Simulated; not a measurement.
# CH (doublet): wave-function methods side by side, 6-31G

Aim: climb from Hartree-Fock through coupled cluster and multireference methods for CH (doublet) at one geometry and basis, and see what each rung misses.

Method: 6-31G, core rule «outside noble gas», up to 1 orbitals frozen; program: unnamed code, Gaussian basis.

To be run: UHF; CCSD(T) on ROHF; CCSD(T) on UHF; BCCD(T) on ROHF; CISD; CCSDT(Q) on ROHF; CCSDT(Q) on UHF; CISDTQ; CCSDTQ on ROHF; CCSDTQ on UHF; CASSCF and MRCISD+Q, 5 electrons in 5 orbitals; CASSCF and NEVPT2, 5 electrons in 5 orbitals; Full CI; Full CI in the symmetry of the determinant.

38 further runs of the same task are left out: 38 set aside as unsound or not needed.

## Step 1: The geometry

The geometry is an MP2(full)/6-31G* stationary point (not a proven minimum).

2 atoms, charge 0, spin multiplicity 2.

Atoms are counted from 1 here; the program's logs count them from 0.

Bond lengths: C1–H2 1.121 Å.

In the tables R marks a restricted open-shell determinant and U an unrestricted one; 'valence' is the active space of 5 electrons in 5 orbitals; energies count from the table's Hartree-Fock row.

## Step 2: UHF

Input file in.yaml:

```yaml
crystal:
  periodic: [false, false, false]
  atoms:
    - {symbol: C, position_ang: [0.000000, 0.000000, 0.000000]}
    - {symbol: H, position_ang: [0.000000, 0.000000, 1.120520]}
basis:
  gaussian: {orbitals: 6-31G}
magnetization: {spin_polarized: true, initial_magnetization: 1}
hamiltonian: {xc: hf}
output: {orbitals: {seedname: orbitals}}
```

Launch:

```sh
dft run in.yaml --threads 1 --pin off --events-out ev --progress --plain --max-ram 5120MiB --backend cpu
```

Output:

```text
Functional definition: HF
  name "HF"
  cite "Fock, Z. Phys. 61, 126 (1930) doi:10.1007/BF01340294"
  parent pbe
  exchange = exact_x
  correlation = 0
159 factors; integrals over basis functions are off by at most 3.3e-4 eV
mean field evaluation 1: about -1040.6040 eV, gradient 5.5e0 eV
mean field evaluation 2: about -1040.6035 eV, gradient 5.5e0 eV
mean field evaluation 4: about -1040.8676 eV, gradient 4.3e-1 eV
mean field evaluation 8: about -1040.8699 eV, gradient 1.6e-5 eV
mean field evaluation 16: about -1040.9513 eV, gradient 1.3e-2 eV
mean field evaluation 32: about -1040.8700 eV, gradient 8.2e-2 eV
mean field -1040.95128507 eV, -38.2542541442 hartree, gradient 8.5e-6 eV, S^2 1.071950; 2 other end points of the search recorded, 0 dependent functions left out
reference -1040.95128507 eV, -38.2542541442 hartree; 4, 3 occupied and 7, 8 virtual orbitals, 159 factors
Total energy: -1040.95128507 eV, -38.2542541442 hartree
```

Wall time 0.21 s (1 thread of AMD EPYC 7R13, shared host).

From the report: ⟨S²⟩ of the determinant 1.072 (pure doublet: 0.75).

## Step 3: CCSD(T) on ROHF

Input file in.yaml:

```yaml
crystal:
  periodic: [false, false, false]
  atoms:
    - {symbol: C, position_ang: [0.000000, 0.000000, 0.000000]}
    - {symbol: H, position_ang: [0.000000, 0.000000, 1.120520]}
basis:
  gaussian: {orbitals: 6-31G}
magnetization: {spin_polarized: false, initial_magnetization: 1}
correlation: {method: ccsd_t, electrons: outside_noble_gas}
```

Launched as before.

Output, shortened:

```text
Functional definition: HF
  name "HF"
  cite "Fock, Z. Phys. 61, 126 (1930) doi:10.1007/BF01340294"
  parent pbe
[...]
159 factors; integrals over basis functions are off by at most 3.3e-4 eV
[...]
mean field -1040.83978736 eV, -38.2501566789 hartree, gradient 2.8e-6 eV, S^2 0.750000; 3 other end points of the search recorded, 0 dependent functions left out
[...]
determinant -1040.83978736 eV, -38.2501566789 hartree, with singles and doubles -1042.61778198 eV, -38.3154967762 hartree
determinant -1037.44577513 eV, -38.1254290299 hartree, with singles and doubles -1039.27506051 eV, -38.1926540279 hartree
1 core orbitals not correlated: weight in the atoms' cores, before any rotation towards them, 1.000 or more for the frozen orbitals, at most 0.000 for the correlated occupied ones
reference -1040.83978736 eV, -38.2501566789 hartree; 3, 2 occupied and 7, 8 virtual orbitals, 159 factors
second order -1.22589186 eV of doubles, -0.01603811 eV of singles
cycle   1  -1.77822431 eV  change   -2.3e-4 eV  update   2.1e-4
[...]
cycle   6  -1.77846144 eV  change   -4.9e-6 eV  update   8.0e-7
perturbative correction -0.02024055 eV, -0.0007438263 hartree
Total energy: -1042.63848934 eV, -38.3162577576 hartree
```

It took 0.31 s on 1 thread of AMD EPYC 7R13, shared host.

From the report: correlation -1.7987 eV; T1 0.011; largest double amplitude 0.11.

## Step 4: CCSD(T) on UHF

Changes to in.yaml since step 3:

```diff
@@ -7,3 +7,3 @@
   gaussian: {orbitals: 6-31G}
-magnetization: {spin_polarized: false, initial_magnetization: 1}
+magnetization: {spin_polarized: true, initial_magnetization: 1}
 correlation: {method: ccsd_t, electrons: outside_noble_gas}
```

Launched as before.

Output, shortened:

```text
Functional definition: HF
  name "HF"
  cite "Fock, Z. Phys. 61, 126 (1930) doi:10.1007/BF01340294"
  parent pbe
[...]
159 factors; integrals over basis functions are off by at most 3.3e-4 eV
[...]
mean field -1040.95128507 eV, -38.2542541442 hartree, gradient 2.3e-6 eV, S^2 1.071950; 9 other end points of the search recorded, 0 dependent functions left out
determinant -1040.95128507 eV, -38.2542541442 hartree, with singles and doubles -1042.59183924 eV, -38.3145433979 hartree
determinant -1039.09802933 eV, -38.1861482519 hartree, with singles and doubles -1041.99095657 eV, -38.2924613672 hartree
determinant -1038.96157084 eV, -38.1811334949 hartree, with singles and doubles -1041.60127512 eV, -38.2781408379 hartree
determinant -1037.54310120 eV, -38.1290056972 hartree, with singles and doubles -1039.27681203 eV, -38.1927183949 hartree
determinant -1040.86991823 eV, -38.2512639681 hartree, with singles and doubles -1042.61791611 eV, -38.3155017053 hartree
determinant -1040.95128507 eV, -38.2542541442 hartree, with singles and doubles -1042.61478321 eV, -38.3153865731 hartree
determinant -1040.86991823 eV, -38.2512639681 hartree, with singles and doubles -1042.61838193 eV, -38.3155188238 hartree
1 core orbitals not correlated: weight in the atoms' cores, before any rotation towards them, 1.000 or more for the frozen orbitals, at most 0.000 for the correlated occupied ones
reference -1040.86991823 eV, -38.2512639681 hartree; 3, 2 occupied and 7, 8 virtual orbitals, 159 factors
second order -1.21853136 eV of doubles, -0.00000000 eV of singles
cycle   1  -1.74846608 eV  change   -2.4e-6 eV  update   6.9e-7
perturbative correction -0.02028881 eV, -0.0007455999 hartree
Total energy: -1042.63867312 eV, -38.3162645113 hartree
```

It took 0.37 s on 1 thread of AMD EPYC 7R13, shared host.

From the report: ⟨S²⟩ of the determinant 0.753 (pure doublet: 0.75); correlation -1.7688 eV; T1 0.007; largest double amplitude 0.11.

## Step 5: BCCD(T) on ROHF

Input file in.yaml:

```yaml
crystal:
  periodic: [false, false, false]
  atoms:
    - {symbol: C, position_ang: [0.000000, 0.000000, 0.000000]}
    - {symbol: H, position_ang: [0.000000, 0.000000, 1.120520]}
basis:
  gaussian: {orbitals: 6-31G}
magnetization: {spin_polarized: false, initial_magnetization: 1}
correlation: {method: bccd_t, electrons: outside_noble_gas}
```

Same command.

Output, shortened:

```text
Functional definition: HF
  name "HF"
  cite "Fock, Z. Phys. 61, 126 (1930) doi:10.1007/BF01340294"
  parent pbe
[...]
159 factors; integrals over basis functions are off by at most 3.3e-4 eV
[...]
mean field -1040.83978736 eV, -38.2501566789 hartree, gradient 2.8e-6 eV, S^2 0.750000; 3 other end points of the search recorded, 0 dependent functions left out
[...]
determinant -1040.83978736 eV, -38.2501566789 hartree, with singles and doubles -1042.61778198 eV, -38.3154967762 hartree
determinant -1037.44577513 eV, -38.1254290299 hartree, with singles and doubles -1039.27506051 eV, -38.1926540279 hartree
1 core orbitals not correlated: weight in the atoms' cores, before any rotation towards them, 1.000 or more for the frozen orbitals, at most 0.000 for the correlated occupied ones
reference -1040.83978736 eV, -38.2501566789 hartree; 3, 2 occupied and 7, 8 virtual orbitals, 159 factors
second order -1.22589186 eV of doubles, -0.01603811 eV of singles
cycle   1  -1.77853798 eV  change   -5.4e-4 eV  update   1.2e-3
[...]
cycle   7  -1.77806618 eV  change   -5.3e-6 eV  update   2.1e-6
perturbative correction -0.02049801 eV, -0.0007532881 hartree
Total energy: -1042.63835156 eV, -38.3162526940 hartree
```

It took 0.43 s on 1 thread of AMD EPYC 7R13, shared host.

From the report: correlation -1.7986 eV; largest double amplitude 0.11.

## Step 6: CISD

Changes to in.yaml since step 5:

```diff
@@ -8,2 +8,2 @@
 magnetization: {spin_polarized: false, initial_magnetization: 1}
-correlation: {method: bccd_t, electrons: outside_noble_gas}
+correlation: {active_space: {ras: {orbitals: [2, 1, 7], electrons: 5, max_holes: 2, max_particles: 2}, fixed_orbitals: true}}
```

Same command.

Output:

```text
Functional definition: HF
  name "HF"
  cite "Fock, Z. Phys. 61, 126 (1930) doi:10.1007/BF01340294"
  parent pbe
  exchange = exact_x
  correlation = 0
159 factors; integrals over basis functions are off by at most 3.3e-4 eV
mean field evaluation 1: about -1040.5478 eV, gradient 7.2e0 eV
mean field evaluation 2: about -1040.5471 eV, gradient 7.2e0 eV
mean field evaluation 4: about -1040.8385 eV, gradient 4.6e-1 eV
mean field evaluation 8: about -1040.8398 eV, gradient 1.8e-4 eV
mean field evaluation 16: about -1040.8398 eV, gradient 2.2e-5 eV
mean field -1040.83978736 eV, -38.2501566789 hartree, gradient 2.8e-6 eV, S^2 0.750000; 2 other end points of the search recorded, 0 dependent functions left out
reference -1040.83978736 eV, -38.2501566789 hartree; 4, 3 occupied and 7, 8 virtual orbitals, 159 factors
state -1042.58053529 eV, -38.3141279856 hartree
Total energy: -1042.58053529 eV, -38.3141279856 hartree
```

Wall time 0.33 s (1 thread of AMD EPYC 7R13, shared host).

From the report: 202 determinants.

## Step 7: CCSDT(Q) on ROHF

Changes to in.yaml since step 6:

```diff
@@ -8,2 +8,2 @@
 magnetization: {spin_polarized: false, initial_magnetization: 1}
-correlation: {active_space: {ras: {orbitals: [2, 1, 7], electrons: 5, max_holes: 2, max_particles: 2}, fixed_orbitals: true}}
+correlation: {method: ccsdt_q, electrons: outside_noble_gas}
```

Same command.

Output, shortened:

```text
Functional definition: HF
  name "HF"
  cite "Fock, Z. Phys. 61, 126 (1930) doi:10.1007/BF01340294"
  parent pbe
[...]
236 factors; integrals over basis functions are off by at most 7.1e-8 eV
[...]
mean field -1040.83976538 eV, -38.2501558713 hartree, gradient 2.8e-6 eV, S^2 0.750000; 3 other end points of the search recorded, 0 dependent functions left out
[...]
determinant -1040.83976538 eV, -38.2501558713 hartree, with singles and doubles -1042.61776659 eV, -38.3154962105 hartree
determinant -1037.44577315 eV, -38.1254289574 hartree, with singles and doubles -1039.27507575 eV, -38.1926545879 hartree
1 core orbitals not correlated: weight in the atoms' cores, before any rotation towards them, 1.000 or more for the frozen orbitals, at most 0.000 for the correlated occupied ones
reference -1040.83976538 eV, -38.2501558713 hartree; 3, 2 occupied and 7, 8 virtual orbitals, 236 factors
second order -1.22591445 eV of doubles, -0.01603775 eV of singles
cycle   1  -1.56905001 eV  change   -3.3e-1 eV  update   5.0e-2
[...]
cycle  13  -1.80554897 eV  change   -5.8e-7 eV  update   2.7e-7
perturbative correction -0.00093439 eV, -0.0000343381 hartree
Total energy: -1042.64624874 eV, -38.3165429103 hartree
```

Run time: 1.3 s. Hardware: 1 thread of AMD EPYC 7R13, shared host.

From the report: correlation -1.8065 eV; T1 0.011; largest double amplitude 0.11.

## Step 8: CCSDT(Q) on UHF

Changes to in.yaml since step 7:

```diff
@@ -7,3 +7,3 @@
   gaussian: {orbitals: 6-31G}
-magnetization: {spin_polarized: false, initial_magnetization: 1}
+magnetization: {spin_polarized: true, initial_magnetization: 1}
 correlation: {method: ccsdt_q, electrons: outside_noble_gas}
```

Same command.

Output, shortened:

```text
Functional definition: HF
  name "HF"
  cite "Fock, Z. Phys. 61, 126 (1930) doi:10.1007/BF01340294"
  parent pbe
[...]
236 factors; integrals over basis functions are off by at most 7.1e-8 eV
[...]
mean field -1040.95126712 eV, -38.2542534847 hartree, gradient 2.4e-6 eV, S^2 1.071959; 9 other end points of the search recorded, 0 dependent functions left out
determinant -1040.95126712 eV, -38.2542534847 hartree, with singles and doubles -1042.59182411 eV, -38.3145428421 hartree
determinant -1039.09803258 eV, -38.1861483714 hartree, with singles and doubles -1041.99097187 eV, -38.2924619294 hartree
determinant -1038.96156187 eV, -38.1811331654 hartree, with singles and doubles -1041.60126521 eV, -38.2781404738 hartree
determinant -1037.54310261 eV, -38.1290057488 hartree, with singles and doubles -1039.27681786 eV, -38.1927186092 hartree
determinant -1040.86989535 eV, -38.2512631271 hartree, with singles and doubles -1042.61790051 eV, -38.3155011318 hartree
determinant -1040.95126712 eV, -38.2542534847 hartree, with singles and doubles -1042.61476737 eV, -38.3153859912 hartree
determinant -1040.86989535 eV, -38.2512631271 hartree, with singles and doubles -1042.61836632 eV, -38.3155182502 hartree
1 core orbitals not correlated: weight in the atoms' cores, before any rotation towards them, 1.000 or more for the frozen orbitals, at most 0.000 for the correlated occupied ones
reference -1040.86989535 eV, -38.2512631271 hartree; 3, 2 occupied and 7, 8 virtual orbitals, 236 factors
second order -1.21855399 eV of doubles, -0.00000000 eV of singles
cycle   1  -1.53876227 eV  change   -3.2e-1 eV  update   5.0e-2
[...]
cycle  14  -1.77561992 eV  change   -2.1e-8 eV  update   1.0e-7
perturbative correction -0.00093326 eV, -0.0000342967 hartree
Total energy: -1042.64644853 eV, -38.3165502523 hartree
```

It took 1.4 s on 1 thread of AMD EPYC 7R13, shared host.

From the report: ⟨S²⟩ of the determinant 0.753 (pure doublet: 0.75); correlation -1.7766 eV; T1 0.007; largest double amplitude 0.11.

## Step 9: CISDTQ

Input file in.yaml:

```yaml
crystal:
  periodic: [false, false, false]
  atoms:
    - {symbol: C, position_ang: [0.000000, 0.000000, 0.000000]}
    - {symbol: H, position_ang: [0.000000, 0.000000, 1.120520]}
basis:
  gaussian: {orbitals: 6-31G}
magnetization: {spin_polarized: false, initial_magnetization: 1}
correlation: {active_space: {ras: {orbitals: [2, 1, 7], electrons: 5, max_holes: 4, max_particles: 4}, fixed_orbitals: true}}
```

The command is unchanged.

Output:

```text
Functional definition: HF
  name "HF"
  cite "Fock, Z. Phys. 61, 126 (1930) doi:10.1007/BF01340294"
  parent pbe
  exchange = exact_x
  correlation = 0
159 factors; integrals over basis functions are off by at most 3.3e-4 eV
mean field evaluation 1: about -1040.5478 eV, gradient 7.2e0 eV
mean field evaluation 2: about -1040.5471 eV, gradient 7.2e0 eV
mean field evaluation 4: about -1040.8385 eV, gradient 4.6e-1 eV
mean field evaluation 8: about -1040.8398 eV, gradient 1.8e-4 eV
mean field evaluation 16: about -1040.8398 eV, gradient 2.2e-5 eV
mean field -1040.83978736 eV, -38.2501566789 hartree, gradient 2.8e-6 eV, S^2 0.750000; 2 other end points of the search recorded, 0 dependent functions left out
reference -1040.83978736 eV, -38.2501566789 hartree; 4, 3 occupied and 7, 8 virtual orbitals, 159 factors
state -1042.64611643 eV, -38.3165380479 hartree
Total energy: -1042.64611643 eV, -38.3165380479 hartree
```

Run time: 0.58 s. Hardware: 1 thread of AMD EPYC 7R13, shared host.

From the report: 1,175 determinants.

## Step 10: CCSDTQ on ROHF

Changes to in.yaml since step 9:

```diff
@@ -8,2 +8,2 @@
 magnetization: {spin_polarized: false, initial_magnetization: 1}
-correlation: {active_space: {ras: {orbitals: [2, 1, 7], electrons: 5, max_holes: 4, max_particles: 4}, fixed_orbitals: true}}
+correlation: {method: ccsdtq, electrons: outside_noble_gas}
```

The command is unchanged.

Output, shortened:

```text
Functional definition: HF
  name "HF"
  cite "Fock, Z. Phys. 61, 126 (1930) doi:10.1007/BF01340294"
  parent pbe
[...]
236 factors; integrals over basis functions are off by at most 7.1e-8 eV
[...]
mean field -1040.83976538 eV, -38.2501558713 hartree, gradient 2.8e-6 eV, S^2 0.750000; 3 other end points of the search recorded, 0 dependent functions left out
[...]
determinant -1040.83976538 eV, -38.2501558713 hartree, with singles and doubles -1042.61776659 eV, -38.3154962105 hartree
determinant -1037.44577315 eV, -38.1254289574 hartree, with singles and doubles -1039.27507575 eV, -38.1926545879 hartree
1 core orbitals not correlated: weight in the atoms' cores, before any rotation towards them, 1.000 or more for the frozen orbitals, at most 0.000 for the correlated occupied ones
reference -1040.83976538 eV, -38.2501558713 hartree; 3, 2 occupied and 7, 8 virtual orbitals, 236 factors
second order -1.22591445 eV of doubles, -0.01603775 eV of singles
cycle   1  -1.56905004 eV  change   -3.3e-1 eV  update   5.0e-2
[...]
cycle  13  -1.80680855 eV  change   -2.6e-7 eV  update   4.7e-7
Total energy: -1042.64657393 eV, -38.3165548607 hartree
```

It took 3.7 s on 1 thread of AMD EPYC 7R13, shared host.

From the report: correlation -1.8068 eV; T1 0.011; largest double amplitude 0.11.

## Step 11: CCSDTQ on UHF

Changes to in.yaml since step 10:

```diff
@@ -7,3 +7,3 @@
   gaussian: {orbitals: 6-31G}
-magnetization: {spin_polarized: false, initial_magnetization: 1}
+magnetization: {spin_polarized: true, initial_magnetization: 1}
 correlation: {method: ccsdtq, electrons: outside_noble_gas}
```

Same command.

Output, shortened:

```text
Functional definition: HF
  name "HF"
  cite "Fock, Z. Phys. 61, 126 (1930) doi:10.1007/BF01340294"
  parent pbe
[...]
236 factors; integrals over basis functions are off by at most 7.1e-8 eV
[...]
mean field -1040.95126712 eV, -38.2542534847 hartree, gradient 2.4e-6 eV, S^2 1.071959; 9 other end points of the search recorded, 0 dependent functions left out
determinant -1040.95126712 eV, -38.2542534847 hartree, with singles and doubles -1042.59182411 eV, -38.3145428421 hartree
determinant -1039.09803258 eV, -38.1861483714 hartree, with singles and doubles -1041.99097187 eV, -38.2924619294 hartree
determinant -1038.96156187 eV, -38.1811331654 hartree, with singles and doubles -1041.60126521 eV, -38.2781404738 hartree
determinant -1037.54310261 eV, -38.1290057488 hartree, with singles and doubles -1039.27681786 eV, -38.1927186092 hartree
determinant -1040.86989535 eV, -38.2512631271 hartree, with singles and doubles -1042.61790051 eV, -38.3155011318 hartree
determinant -1040.95126712 eV, -38.2542534847 hartree, with singles and doubles -1042.61476737 eV, -38.3153859912 hartree
determinant -1040.86989535 eV, -38.2512631271 hartree, with singles and doubles -1042.61836632 eV, -38.3155182502 hartree
1 core orbitals not correlated: weight in the atoms' cores, before any rotation towards them, 1.000 or more for the frozen orbitals, at most 0.000 for the correlated occupied ones
reference -1040.86989535 eV, -38.2512631271 hartree; 3, 2 occupied and 7, 8 virtual orbitals, 236 factors
second order -1.21855399 eV of doubles, -0.00000000 eV of singles
cycle   1  -1.53876228 eV  change   -3.2e-1 eV  update   5.0e-2
[...]
cycle  14  -1.77687691 eV  change   -2.2e-7 eV  update   1.9e-7
Total energy: -1042.64677226 eV, -38.3165621492 hartree
```

Run time: 5 s. Hardware: 1 thread of AMD EPYC 7R13, shared host.

From the report: ⟨S²⟩ of the determinant 0.753 (pure doublet: 0.75); correlation -1.7769 eV; T1 0.007; largest double amplitude 0.11.

## Step 12: CASSCF and MRCISD+Q, 5 electrons in 5 orbitals

Input file in.yaml:

```yaml
crystal:
  periodic: [false, false, false]
  atoms:
    - {symbol: C, position_ang: [0.000000, 0.000000, 0.000000]}
    - {symbol: H, position_ang: [0.000000, 0.000000, 1.120520]}
basis:
  gaussian: {orbitals: 6-31G}
magnetization: {spin_polarized: false, initial_magnetization: 1}
correlation: {method: fic_mrcisd_q, electrons: outside_noble_gas, active_space: {window: {electrons: 5, orbitals: 5}, shells: [{species: C, l: s, shell: 2}, {species: C, l: p, shell: 2}, {species: H, l: s, shell: 1}]}}
```

Same command.

Output, shortened:

```text
Functional definition: HF
  name "HF"
  cite "Fock, Z. Phys. 61, 126 (1930) doi:10.1007/BF01340294"
  parent pbe
[...]
236 factors; integrals over basis functions are off by at most 7.1e-8 eV
[...]
mean field -1040.83976538 eV, -38.2501558713 hartree, gradient 2.8e-6 eV, S^2 0.750000; 2 other end points of the search recorded, 0 dependent functions left out
reference -1040.83976538 eV, -38.2501558713 hartree; 4, 3 occupied and 7, 8 virtual orbitals, 236 factors
state -1041.91022053 eV, -38.2894943722 hartree
contracted CI cycle   1: correlation 0.00000000 eV, 0.0000000000 hartree, residual 6.36e0 eV
contracted CI cycle   2: correlation -0.69162880 eV, -0.0254168895 hartree, residual 1.45e0 eV
contracted CI cycle   3: correlation -0.72544508 eV, -0.0266596149 hartree, residual 2.58e-1 eV
contracted CI cycle   4: correlation -0.72666603 eV, -0.0267044839 hartree, residual 6.04e-2 eV
contracted CI cycle   5: correlation -0.72672528 eV, -0.0267066614 hartree, residual 1.39e-2 eV
contracted CI cycle   6: correlation -0.72672881 eV, -0.0267067913 hartree, residual 3.22e-3 eV
contracted CI cycle   7: correlation -0.72672898 eV, -0.0267067976 hartree, residual 6.98e-4 eV
state -1041.91022053 eV, -38.2894943722 hartree; corrected -1042.64701054 eV, -38.3165709058 hartree
Total energy: -1042.64701054 eV, -38.3165709058 hartree
Checks for a lower state left out: starts, orbital_swaps
```

Run time: 0.67 s. Hardware: 1 thread of AMD EPYC 7R13, shared host.

From the report: 24 determinants; active occupations 1.98, 1.94, 1.00, 0.06, 0.03.

[end of part 1 of 2]
